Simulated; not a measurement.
# AlSiH₂ (quartet): PBE, BLYP, r2SCAN, B97M-V, PBE0, B3LYP over vertical spin and charge gaps, def2-QZVPP

How well do these functionals follow the top wave-function level for AlSiH₂ (quartet) over vertical spin and charge gaps?

Computed with an electronic-structure code, Gaussian basis. Level: def2-QZVPP, all electrons in the functionals.

To be run: PBE, BLYP, r2SCAN, B97M-V, PBE0, B3LYP, at charge 0, quartet; charge 0, doublet; charge 0, sextet; charge 1, triplet; charge 1, quintet.

### 1 The geometry

The geometry is a PBE0/def2-TZVP stationary point (not a proven minimum).

4 atoms, charge 0, spin multiplicity 4.

Atoms are counted from 1 here; the program's logs count them from 0.

Bond lengths: Si1–Al2 2.409 Å, Al2–H3 1.583 Å, Al2–H4 1.583 Å. Angles: Si1–Al2–H3 117.4°, Si1–Al2–H4 117.4°, H3–Al2–H4 125.2°.

As a file:

| atom | x (Å) | y (Å) | z (Å) |
| --- | --- | --- | --- |
| Si1 | 0.00000 | 0.00000 | 1.24933 |
| Al2 | 0.00000 | 0.00000 | -1.15938 |
| H3 | 0.00000 | 1.40547 | -1.88803 |
| H4 | 0.00000 | -1.40547 | -1.88803 |

No dispersion term is added; B97M-V holds VV10 nonlocal correlation. B3LYP takes the VWN-RPA correlation.

The geometry shown and the zero of energy belong to the point charge 0, quartet. The yardstick, UCCSD(T), and other wave-function levels (R restricted, U unrestricted, valence and pair active spaces) come from earlier runs.

### 2 PBE, charge 0, quartet

in.yaml reads:

```yaml
crystal:
  periodic: [false, false, false]
  atoms:
    - {symbol: Si, position_ang: [0.000000, 0.000000, 1.249328]}
    - {symbol: Al, position_ang: [0.000000, 0.000000, -1.159384]}
    - {symbol: H, position_ang: [0.000000, 1.405470, -1.888034]}
    - {symbol: H, position_ang: [0.000000, -1.405470, -1.888034]}
basis:
  gaussian: {orbitals: "def2-QZVPP.json"}
magnetization: {spin_polarized: true, initial_magnetization: 3}
hamiltonian: {xc: {name: PBE}}
output: {orbitals: {seedname: orbitals}}
```

The run is started by

```bash
$ dft run in.yaml --threads 1 --pin off --events-out ev --progress --plain --max-ram 2393MiB
```

What it wrote (excerpt; [...] marks lines left out):

```text
Functional definition: PBE
  name "PBE"
  cite "Perdew, Burke & Ernzerhof, Phys. Rev. Lett. 77, 3865 (1996) doi:10.1103/PhysRevLett.77.3865"
  parent pbe
[...]
831 factors; their error is unknown
[...]
mean field -14496.59313214 eV, -532.7399714622 hartree, gradient 8.8e-5 eV, S^2 3.751097; 0 other end points of the search recorded, 0 dependent functions left out
reference -14496.59318250 eV, -532.7399733131 hartree; 16, 13 occupied and 184, 187 virtual orbitals, 831 factors
Total energy: -14496.59318250 eV, -532.7399733131 hartree
```

It took 4.3 s on 1 thread of Arm Neoverse V2, shared host.

From the report: ⟨S²⟩ of the determinant 3.751 (pure quartet: 3.75).

### 3 PBE, charge 0, doublet

Edit in.yaml of step 2 so:

```diff
@@ -9,3 +9,3 @@
   gaussian: {orbitals: "def2-QZVPP.json"}
-magnetization: {spin_polarized: true, initial_magnetization: 3}
+magnetization: {spin_polarized: true, initial_magnetization: 1}
 hamiltonian: {xc: {name: PBE}}
```

Launched as before.

What it wrote (excerpt; [...] marks lines left out):

```text
Functional definition: PBE
  name "PBE"
  cite "Perdew, Burke & Ernzerhof, Phys. Rev. Lett. 77, 3865 (1996) doi:10.1103/PhysRevLett.77.3865"
  parent pbe
[...]
831 factors; their error is unknown
[...]
mean field -14496.90040780 eV, -532.7512636346 hartree, gradient 1.5e-5 eV, S^2 0.934537; 20 other end points of the search recorded, 0 dependent functions left out
reference -14496.90045555 eV, -532.7512653895 hartree; 15, 14 occupied and 185, 186 virtual orbitals, 831 factors
Total energy: -14496.90045555 eV, -532.7512653895 hartree
```

Wall time 50 s (1 thread of Arm Neoverse V2, shared host); peak memory 0.5 GiB.

From the report: ⟨S²⟩ of the determinant 0.935 (pure doublet: 0.75).

From charge 0, quartet: -7.1 kcal/mol.

### 4 PBE, charge 0, sextet

Edit in.yaml of step 3 so:

```diff
@@ -9,3 +9,3 @@
   gaussian: {orbitals: "def2-QZVPP.json"}
-magnetization: {spin_polarized: true, initial_magnetization: 1}
+magnetization: {spin_polarized: true, initial_magnetization: 5}
 hamiltonian: {xc: {name: PBE}}
```

Launched as before.

What it wrote (excerpt; [...] marks lines left out):

```text
Functional definition: PBE
  name "PBE"
  cite "Perdew, Burke & Ernzerhof, Phys. Rev. Lett. 77, 3865 (1996) doi:10.1103/PhysRevLett.77.3865"
  parent pbe
[...]
831 factors; their error is unknown
[...]
mean field -14491.37955353 eV, -532.5483759825 hartree, gradient 1.9e-5 eV, S^2 8.755340; 10 other end points of the search recorded, 0 dependent functions left out
reference -14491.37960805 eV, -532.5483779859 hartree; 17, 12 occupied and 183, 188 virtual orbitals, 831 factors
Total energy: -14491.37960805 eV, -532.5483779859 hartree
```

It took 27 s on 1 thread of Arm Neoverse V2, shared host; peak memory 0.46 GiB.

From the report: ⟨S²⟩ of the determinant 8.755 (pure sextet: 8.75).

From charge 0, quartet: +120.2 kcal/mol.

### 5 PBE, charge 1, triplet

Edit in.yaml of step 4 so:

```diff
@@ -9,3 +9,4 @@
   gaussian: {orbitals: "def2-QZVPP.json"}
-magnetization: {spin_polarized: true, initial_magnetization: 5}
+total_charge: 1
+magnetization: {spin_polarized: true, initial_magnetization: 2}
 hamiltonian: {xc: {name: PBE}}
```

Launched as before.

What it wrote (excerpt; [...] marks lines left out):

```text
Functional definition: PBE
  name "PBE"
  cite "Perdew, Burke & Ernzerhof, Phys. Rev. Lett. 77, 3865 (1996) doi:10.1103/PhysRevLett.77.3865"
  parent pbe
[...]
831 factors; their error is unknown
[...]
mean field -14488.81621577 eV, -532.4541750573 hartree, gradient 1.7e-5 eV, S^2 2.004879; 7 other end points of the search recorded, 0 dependent functions left out
reference -14488.81626550 eV, -532.4541768846 hartree; 15, 13 occupied and 185, 187 virtual orbitals, 831 factors
Total energy: -14488.81626550 eV, -532.4541768846 hartree
```

Run time: 18 s. Hardware: 1 thread of Arm Neoverse V2, shared host; peak memory 0.42 GiB.

From the report: ⟨S²⟩ of the determinant 2.005 (pure triplet: 2.00).

From charge 0, quartet: +179.3 kcal/mol.

### 6 PBE, charge 1, quintet

Edit in.yaml of step 5 so:

```diff
@@ -10,3 +10,3 @@
 total_charge: 1
-magnetization: {spin_polarized: true, initial_magnetization: 2}
+magnetization: {spin_polarized: true, initial_magnetization: 4}
 hamiltonian: {xc: {name: PBE}}
```

Same command.

What it wrote (excerpt; [...] marks lines left out):

```text
Functional definition: PBE
  name "PBE"
  cite "Perdew, Burke & Ernzerhof, Phys. Rev. Lett. 77, 3865 (1996) doi:10.1103/PhysRevLett.77.3865"
  parent pbe
[...]
831 factors; their error is unknown
[...]
mean field -14485.78445549 eV, -532.3427599220 hartree, gradient 6.2e-5 eV, S^2 6.008988; 3 other end points of the search recorded, 0 dependent functions left out
reference -14485.78450797 eV, -532.3427618506 hartree; 16, 12 occupied and 184, 188 virtual orbitals, 831 factors
Total energy: -14485.78450797 eV, -532.3427618506 hartree
```

Wall time 14 s (1 thread of Arm Neoverse V2, shared host); peak memory 0.45 GiB.

From the report: ⟨S²⟩ of the determinant 6.009 (pure quintet: 6.00).

From charge 0, quartet: +249.3 kcal/mol.

### 7 BLYP, charge 0, quartet

Edit in.yaml of step 6 so:

```diff
@@ -9,5 +9,3 @@
   gaussian: {orbitals: "def2-QZVPP.json"}
-total_charge: 1
-magnetization: {spin_polarized: true, initial_magnetization: 4}
-hamiltonian: {xc: {name: PBE}}
-output: {orbitals: {seedname: orbitals}}
+magnetization: {spin_polarized: true, initial_magnetization: 3}
+hamiltonian: {xc: {name: BLYP}}
```

Same command.

What it wrote (excerpt; [...] marks lines left out):

```text
Functional definition: BLYP
  name "BLYP"
  cite "Becke, Phys. Rev. A 38, 3098 (1988) doi:10.1103/PhysRevA.38.3098"
  cite "Lee, Yang & Parr, Phys. Rev. B 37, 785 (1988) doi:10.1103/PhysRevB.37.785"
[...]
831 factors; their error is unknown
[...]
mean field -14504.45494238 eV, -533.0288876597 hartree, gradient 1.3e-5 eV, S^2 3.751076; 0 other end points of the search recorded, 0 dependent functions left out
reference -14504.45525782 eV, -533.0288992521 hartree; 16, 13 occupied and 184, 187 virtual orbitals, 831 factors
Total energy: -14504.45525782 eV, -533.0288992521 hartree
```

Wall time 4.9 s (1 thread of Arm Neoverse V2, shared host).

From the report: ⟨S²⟩ of the determinant 3.751 (pure quartet: 3.75).

### 8 BLYP, charge 0, doublet

Edit in.yaml of step 7 so:

```diff
@@ -9,3 +9,3 @@
   gaussian: {orbitals: "def2-QZVPP.json"}
-magnetization: {spin_polarized: true, initial_magnetization: 3}
+magnetization: {spin_polarized: true, initial_magnetization: 1}
 hamiltonian: {xc: {name: BLYP}}
```

Launched as before.

What it wrote (excerpt; [...] marks lines left out):

```text
Functional definition: BLYP
  name "BLYP"
  cite "Becke, Phys. Rev. A 38, 3098 (1988) doi:10.1103/PhysRevA.38.3098"
  cite "Lee, Yang & Parr, Phys. Rev. B 37, 785 (1988) doi:10.1103/PhysRevB.37.785"
[...]
831 factors; their error is unknown
[...]
mean field -14504.96890835 eV, -533.0477755607 hartree, gradient 6.5e-6 eV, S^2 0.756807; 22 other end points of the search recorded, 0 dependent functions left out
reference -14504.96922044 eV, -533.0477870299 hartree; 15, 14 occupied and 185, 186 virtual orbitals, 831 factors
Total energy: -14504.96922044 eV, -533.0477870299 hartree
```

It took 59 s on 1 thread of Arm Neoverse V2, shared host; peak memory 0.5 GiB.

From the report: ⟨S²⟩ of the determinant 0.757 (pure doublet: 0.75).

From charge 0, quartet: -11.9 kcal/mol.

### 9 BLYP, charge 0, sextet

Edit in.yaml of step 8 so:

```diff
@@ -9,3 +9,3 @@
   gaussian: {orbitals: "def2-QZVPP.json"}
-magnetization: {spin_polarized: true, initial_magnetization: 1}
+magnetization: {spin_polarized: true, initial_magnetization: 5}
 hamiltonian: {xc: {name: BLYP}}
```

The command is unchanged.

What it wrote (excerpt; [...] marks lines left out):

```text
Functional definition: BLYP
  name "BLYP"
  cite "Becke, Phys. Rev. A 38, 3098 (1988) doi:10.1103/PhysRevA.38.3098"
  cite "Lee, Yang & Parr, Phys. Rev. B 37, 785 (1988) doi:10.1103/PhysRevB.37.785"
[...]
831 factors; their error is unknown
[...]
mean field -14499.01259270 eV, -532.8288849981 hartree, gradient 4.1e-5 eV, S^2 8.755785; 9 other end points of the search recorded, 0 dependent functions left out
reference -14499.01290817 eV, -532.8288965914 hartree; 17, 12 occupied and 183, 188 virtual orbitals, 831 factors
Total energy: -14499.01290817 eV, -532.8288965914 hartree
```

Run time: 30 s. Hardware: 1 thread of Arm Neoverse V2, shared host; peak memory 0.46 GiB.

From the report: ⟨S²⟩ of the determinant 8.756 (pure sextet: 8.75).

From charge 0, quartet: +125.5 kcal/mol.

### 10 BLYP, charge 1, triplet

Edit in.yaml of step 9 so:

```diff
@@ -9,3 +9,4 @@
   gaussian: {orbitals: "def2-QZVPP.json"}
-magnetization: {spin_polarized: true, initial_magnetization: 5}
+total_charge: 1
+magnetization: {spin_polarized: true, initial_magnetization: 2}
 hamiltonian: {xc: {name: BLYP}}
```

Same command.

What it wrote (excerpt; [...] marks lines left out):

```text
Functional definition: BLYP
  name "BLYP"
  cite "Becke, Phys. Rev. A 38, 3098 (1988) doi:10.1103/PhysRevA.38.3098"
  cite "Lee, Yang & Parr, Phys. Rev. B 37, 785 (1988) doi:10.1103/PhysRevB.37.785"
[...]
831 factors; their error is unknown
[...]
mean field -14496.98506386 eV, -532.7543746874 hartree, gradient 1.4e-5 eV, S^2 2.003119; 10 other end points of the search recorded, 0 dependent functions left out
reference -14496.98538517 eV, -532.7543864953 hartree; 15, 13 occupied and 185, 187 virtual orbitals, 831 factors
Total energy: -14496.98538517 eV, -532.7543864953 hartree
```

Run time: 28 s. Hardware: 1 thread of Arm Neoverse V2, shared host; peak memory 0.48 GiB.

From the report: ⟨S²⟩ of the determinant 2.003 (pure triplet: 2.00).

From charge 0, quartet: +172.3 kcal/mol.

### 11 BLYP, charge 1, quintet

Edit in.yaml of step 10 so:

```diff
@@ -10,3 +10,3 @@
 total_charge: 1
-magnetization: {spin_polarized: true, initial_magnetization: 2}
+magnetization: {spin_polarized: true, initial_magnetization: 4}
 hamiltonian: {xc: {name: BLYP}}
```

The command is unchanged.

What it wrote (excerpt; [...] marks lines left out):

```text
Functional definition: BLYP
  name "BLYP"
  cite "Becke, Phys. Rev. A 38, 3098 (1988) doi:10.1103/PhysRevA.38.3098"
  cite "Lee, Yang & Parr, Phys. Rev. B 37, 785 (1988) doi:10.1103/PhysRevB.37.785"
[...]
831 factors; their error is unknown
[...]
mean field -14493.72968718 eV, -532.6347418011 hartree, gradient 3.2e-5 eV, S^2 6.008879; 3 other end points of the search recorded, 0 dependent functions left out
reference -14493.73000168 eV, -532.6347533588 hartree; 16, 12 occupied and 184, 188 virtual orbitals, 831 factors
Total energy: -14493.73000168 eV, -532.6347533588 hartree
```

Run time: 16 s. Hardware: 1 thread of Arm Neoverse V2, shared host; peak memory 0.45 GiB.

From the report: ⟨S²⟩ of the determinant 6.009 (pure quintet: 6.00).

From charge 0, quartet: +247.3 kcal/mol.

### 12 r2SCAN, charge 0, quartet

Edit in.yaml of step 11 so:

```diff
@@ -9,4 +9,3 @@
   gaussian: {orbitals: "def2-QZVPP.json"}
-total_charge: 1
-magnetization: {spin_polarized: true, initial_magnetization: 4}
-hamiltonian: {xc: {name: BLYP}}
+magnetization: {spin_polarized: true, initial_magnetization: 3}
+hamiltonian: {xc: {name: r2SCAN}}
```

Launched as before.

What it wrote (excerpt; [...] marks lines left out):

```text
Functional definition: r2SCAN
  name "r2SCAN"
  cite "Furness, Kaplan, Ning, Perdew & Sun, J. Phys. Chem. Lett. 11, 8208 (2020) doi:10.1021/acs.jpclett.0c02405"
  cite "Furness, Kaplan, Ning, Perdew & Sun, J. Phys. Chem. Lett. 11, 9248 (2020) doi:10.1021/acs.jpclett.0c03077"
  parent r2scan
[...]
831 factors; their error is unknown
[...]
mean field -14502.94991155 eV, -532.9735787971 hartree, gradient 5.2e-5 eV, S^2 3.751896; 0 other end points of the search recorded, 0 dependent functions left out
reference -14502.94993288 eV, -532.9735795810 hartree; 16, 13 occupied and 184, 187 virtual orbitals, 831 factors
Total energy: -14502.94993288 eV, -532.9735795810 hartree
```

Run time: 12 s. Hardware: 1 thread of Arm Neoverse V2, shared host; peak memory 0.4 GiB.

From the report: ⟨S²⟩ of the determinant 3.752 (pure quartet: 3.75).

### 13 r2SCAN, charge 0, doublet

Edit in.yaml of step 12 so:

```diff
@@ -9,3 +9,3 @@
   gaussian: {orbitals: "def2-QZVPP.json"}
-magnetization: {spin_polarized: true, initial_magnetization: 3}
+magnetization: {spin_polarized: true, initial_magnetization: 1}
 hamiltonian: {xc: {name: r2SCAN}}
```

Same command.

What it wrote (excerpt; [...] marks lines left out):

```text
Functional definition: r2SCAN
  name "r2SCAN"
  cite "Furness, Kaplan, Ning, Perdew & Sun, J. Phys. Chem. Lett. 11, 8208 (2020) doi:10.1021/acs.jpclett.0c02405"
  cite "Furness, Kaplan, Ning, Perdew & Sun, J. Phys. Chem. Lett. 11, 9248 (2020) doi:10.1021/acs.jpclett.0c03077"
  parent r2scan
[...]
831 factors; their error is unknown
[...]
mean field -14503.17363020 eV, -532.9818003055 hartree, gradient 1.6e-5 eV, S^2 1.246685; 20 other end points of the search recorded, 0 dependent functions left out
reference -14503.17365196 eV, -532.9818011052 hartree; 15, 14 occupied and 185, 186 virtual orbitals, 831 factors
Total energy: -14503.17365196 eV, -532.9818011052 hartree
```

It took 1.7 min on 1 thread of Arm Neoverse V2, shared host; peak memory 0.55 GiB.

From the report: ⟨S²⟩ of the determinant 1.247 (pure doublet: 0.75).

From charge 0, quartet: -5.2 kcal/mol.

### 14 r2SCAN, charge 0, sextet

Edit in.yaml of step 13 so:

```diff
@@ -9,3 +9,3 @@
   gaussian: {orbitals: "def2-QZVPP.json"}
-magnetization: {spin_polarized: true, initial_magnetization: 1}
+magnetization: {spin_polarized: true, initial_magnetization: 5}
 hamiltonian: {xc: {name: r2SCAN}}
```

Same command.

What it wrote (excerpt; [...] marks lines left out):

```text
Functional definition: r2SCAN
  name "r2SCAN"
  cite "Furness, Kaplan, Ning, Perdew & Sun, J. Phys. Chem. Lett. 11, 8208 (2020) doi:10.1021/acs.jpclett.0c02405"
  cite "Furness, Kaplan, Ning, Perdew & Sun, J. Phys. Chem. Lett. 11, 9248 (2020) doi:10.1021/acs.jpclett.0c03077"
  parent r2scan
[...]
831 factors; their error is unknown
[...]
mean field -14497.70790127 eV, -532.7809384722 hartree, gradient 3.6e-5 eV, S^2 8.763534; 10 other end points of the search recorded, 0 dependent functions left out
reference -14497.70792638 eV, -532.7809393951 hartree; 17, 12 occupied and 183, 188 virtual orbitals, 831 factors
Total energy: -14497.70792638 eV, -532.7809393951 hartree
```

Run time: 61 s. Hardware: 1 thread of Arm Neoverse V2, shared host; peak memory 0.52 GiB.

From the report: ⟨S²⟩ of the determinant 8.764 (pure sextet: 8.75).

From charge 0, quartet: +120.9 kcal/mol.

### 15 r2SCAN, charge 1, triplet

Edit in.yaml of step 14 so:

```diff
@@ -9,3 +9,4 @@
   gaussian: {orbitals: "def2-QZVPP.json"}
-magnetization: {spin_polarized: true, initial_magnetization: 5}
+total_charge: 1
+magnetization: {spin_polarized: true, initial_magnetization: 2}
 hamiltonian: {xc: {name: r2SCAN}}
```

Same command.

What it wrote (excerpt; [...] marks lines left out):

```text
Functional definition: r2SCAN
  name "r2SCAN"
  cite "Furness, Kaplan, Ning, Perdew & Sun, J. Phys. Chem. Lett. 11, 8208 (2020) doi:10.1021/acs.jpclett.0c02405"
  cite "Furness, Kaplan, Ning, Perdew & Sun, J. Phys. Chem. Lett. 11, 9248 (2020) doi:10.1021/acs.jpclett.0c03077"
  parent r2scan
[...]
831 factors; their error is unknown
[...]
mean field -14495.03070140 eV, -532.6825531918 hartree, gradient 1.0e-5 eV, S^2 2.009009; 4 other end points of the search recorded, 0 dependent functions left out
reference -14495.03072084 eV, -532.6825539063 hartree; 15, 13 occupied and 185, 187 virtual orbitals, 831 factors
Total energy: -14495.03072084 eV, -532.6825539063 hartree
```

It took 24 s on 1 thread of Arm Neoverse V2, shared host; peak memory 0.42 GiB.

From the report: ⟨S²⟩ of the determinant 2.009 (pure triplet: 2.00).

From charge 0, quartet: +182.6 kcal/mol.

### 16 r2SCAN, charge 1, quintet

Edit in.yaml of step 15 so:

```diff
@@ -10,3 +10,3 @@
 total_charge: 1
-magnetization: {spin_polarized: true, initial_magnetization: 2}
+magnetization: {spin_polarized: true, initial_magnetization: 4}
 hamiltonian: {xc: {name: r2SCAN}}
```

Same command.

What it wrote (excerpt; [...] marks lines left out):

```text
Functional definition: r2SCAN
  name "r2SCAN"
  cite "Furness, Kaplan, Ning, Perdew & Sun, J. Phys. Chem. Lett. 11, 8208 (2020) doi:10.1021/acs.jpclett.0c02405"
  cite "Furness, Kaplan, Ning, Perdew & Sun, J. Phys. Chem. Lett. 11, 9248 (2020) doi:10.1021/acs.jpclett.0c03077"
  parent r2scan
[...]
831 factors; their error is unknown
[...]
mean field -14492.05868243 eV, -532.5733335090 hartree, gradient 3.6e-5 eV, S^2 6.022928; 4 other end points of the search recorded, 0 dependent functions left out
reference -14492.05870238 eV, -532.5733342421 hartree; 16, 12 occupied and 184, 188 virtual orbitals, 831 factors
Total energy: -14492.05870238 eV, -532.5733342421 hartree
```

Wall time 33 s (1 thread of Arm Neoverse V2, shared host); peak memory 0.47 GiB.

From the report: ⟨S²⟩ of the determinant 6.023 (pure quintet: 6.00).

From charge 0, quartet: +251.2 kcal/mol.

### 17 B97M-V, charge 0, quartet

Edit in.yaml of step 16 so:

```diff
@@ -9,4 +9,3 @@
   gaussian: {orbitals: "def2-QZVPP.json"}
-total_charge: 1
-magnetization: {spin_polarized: true, initial_magnetization: 4}
-hamiltonian: {xc: {name: r2SCAN}}
+magnetization: {spin_polarized: true, initial_magnetization: 3}
+hamiltonian: {xc: {name: B97M-V}}
```

Same command.

What it wrote (excerpt; [...] marks lines left out):

```text
Functional definition: B97M-V
  name "B97M-V"
  cite "Mardirossian & Head-Gordon, J. Chem. Phys. 142, 074111 (2015) doi:10.1063/1.4907719"
  cite "Becke, J. Chem. Phys. 107, 8554 (1997) doi:10.1063/1.475007"
  cite "Vydrov & Van Voorhis, J. Chem. Phys. 133, 244103 (2010) doi:10.1063/1.3521275"
  # Of w^i u^j: cxij and so on, Table III.
[...]
  gx(w, u) = cx00 + cx01*u + cx02*u^2 + (cx10 + cx11*u)*w
[...]
  gos(w, u) = cos00 + cos01*u + cos03*u^3 + cos10*w + cos32*w^3*u^2
[...]
      + integral(e_c_pw_mod_opposite_spin*gos(b97_w_opposite, b97_u_opposite)) + vv10(b, c)
831 factors; their error is unknown
[...]
mean field -14500.93220466 eV, -532.8994294365 hartree, gradient 2.7e-5 eV, S^2 3.753096; 0 other end points of the search recorded, 0 dependent functions left out
reference -14500.93227670 eV, -532.8994320839 hartree; 16, 13 occupied and 184, 187 virtual orbitals, 831 factors
Total energy: -14500.93227670 eV, -532.8994320839 hartree
```

Wall time 14 s (1 thread of Arm Neoverse V2, shared host); peak memory 0.34 GiB.

From the report: ⟨S²⟩ of the determinant 3.753 (pure quartet: 3.75).

### 18 B97M-V, charge 0, doublet

Edit in.yaml of step 17 so:

```diff
@@ -9,3 +9,3 @@
   gaussian: {orbitals: "def2-QZVPP.json"}
-magnetization: {spin_polarized: true, initial_magnetization: 3}
+magnetization: {spin_polarized: true, initial_magnetization: 1}
 hamiltonian: {xc: {name: B97M-V}}
```

The command is unchanged.

What it wrote (excerpt; [...] marks lines left out):

```text
Functional definition: B97M-V
  name "B97M-V"
  cite "Mardirossian & Head-Gordon, J. Chem. Phys. 142, 074111 (2015) doi:10.1063/1.4907719"
  cite "Becke, J. Chem. Phys. 107, 8554 (1997) doi:10.1063/1.475007"
  cite "Vydrov & Van Voorhis, J. Chem. Phys. 133, 244103 (2010) doi:10.1063/1.3521275"
  # Of w^i u^j: cxij and so on, Table III.
[...]
  gx(w, u) = cx00 + cx01*u + cx02*u^2 + (cx10 + cx11*u)*w
[...]
  gos(w, u) = cos00 + cos01*u + cos03*u^3 + cos10*w + cos32*w^3*u^2
[...]
      + integral(e_c_pw_mod_opposite_spin*gos(b97_w_opposite, b97_u_opposite)) + vv10(b, c)
831 factors; their error is unknown
[...]
mean field -14501.31620497 eV, -532.9135411876 hartree, gradient 5.5e-6 eV, S^2 0.754398; 16 other end points of the search recorded, 0 dependent functions left out
reference -14501.31627470 eV, -532.9135437501 hartree; 15, 14 occupied and 185, 186 virtual orbitals, 831 factors
Total energy: -14501.31627470 eV, -532.9135437501 hartree
```

Run time: 2.2 min. Hardware: 1 thread of Arm Neoverse V2, shared host; peak memory 0.64 GiB.

From the report: ⟨S²⟩ of the determinant 0.754 (pure doublet: 0.75).

From charge 0, quartet: -8.9 kcal/mol.

(Continued in part 2 of 2.)
